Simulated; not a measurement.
**GeS (Pnma, No. 62): band gap by level of theory**

The reference, 1.65 eV (measured, room temperature, not corrected to a static lattice, our sources range from 1.58 to 1.65; as tabulated in Setten et al. (2017), arXiv:1709.07349), can also be set against levels without spin–orbit coupling, which lowers the gap of this solid by only about 0.005 eV.

```json
[
 {"level (code)": "LDA", "value (eV)": "0.73 (indirect)", "cell (Å³/atom)": "18.96"},
 {"level (code)": "PBE", "value (eV)": "1.24 (direct)", "cell (Å³/atom)": "22.03"},
 {"level (code)": "PBEsol", "value (eV)": "0.84 (indirect)", "cell (Å³/atom)": "19.57"},
 {"level (code)": "PBE-D3(BJ)", "value (eV)": "1.23", "cell (Å³/atom)": "21.36"},
 {"level (code)": "PBE-D4", "value (eV)": "0.97", "cell (Å³/atom)": "19.98"},
 {"level (code)": "HSE06", "value (eV)": "1.71 (direct)", "cell (Å³/atom)": "21.75"},
 {"level (code)": "PBE0", "value (eV)": "2.38 (direct)", "cell (Å³/atom)": "21.86"},
 {"level (code)": "G0W0@PBEsol", "value (eV)": "1.59 (indirect)", "cell (Å³/atom)": "20.48"},
 {"level (code)": "G0W0@PBEsol+SOC", "value (eV)": "1.58", "cell (Å³/atom)": "20.48"}
]
```

Computed values are for a static lattice. Levels without +SOC have no spin–orbit coupling; where heavier elements are present it shifts gaps, mostly down, and can invert bands.  LDA, PBE, PBEsol, PBE-D3(BJ), PBE-D4: the gap is read on the k mesh or supercell of the run alone and can be too large. LDA: LDA has no dispersion term either, though it tends to give short spacings of layers, chains or molecules. PBE: for a layered or molecular solid the relaxed cell lies over 5 % above the published volume, where the minimum can be shallow. PBE, PBEsol, HSE06, PBE0: the cell comes from a level without a dispersion term, which matters for the spacing of layers, chains or molecules. PBE-D3(BJ), PBE-D4: a distance lies near a switch of the dispersion term, which can move the cell. G0W0@PBEsol, G0W0@PBEsol+SOC: filled d or f shells below the valence bands can shift G0W0 gaps through exchange with them, which wasn't tested here. G0W0@PBEsol+SOC: spin–orbit coupling enters as the shift of the gap found with a semilocal functional. Values are at the level's own equilibrium cell; G0W0@PBEsol at the measured cell; G0W0@PBEsol+SOC at the measured cell. Cutoffs and k meshes differ between the levels. The program's density-functional and Hartree–Fock values are scalar-relativistic unless marked +SOC, with PAW data made under PBE.

The program is an electronic-structure code.
